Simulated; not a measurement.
Q: TiPbO3 (cubic perovskite, space group No. 221) is relaxed with DFT-r²SCAN with PAW potentials. What lattice parameters of the conventional cell result?

A: a = 3.936 Å.

Q: Is it a metal or does it have a gap at this level?

A: A gap of 1.93 eV.

Measured, for comparison: a (Å) 3.930 [0 K or low temperature; 0 K; as given in D. I. Bilc, R. Orlando, R. Shaltaf et al., Physical Review B (2008), arXiv:0805.0753] against 3.936. The calculation is for a static lattice.

Space group Pm-3m (cubic perovskite). This is a known high-temperature phase of the composition, computed here at zero pressure and temperature. The r²SCAN relaxation kept the symmetry of its start. At this level the phase is dynamically unstable (imaginary phonons). The run is not spin-polarised. Scalar-relativistic: spin–orbit coupling is off unless named, which matters more the heavier the elements.

Potentials: the earlier of the program's two PAW sets. The files were generated under PBE; for other functionals the program regenerates the frozen cores, and for LDA and PBEsol the local potential too.
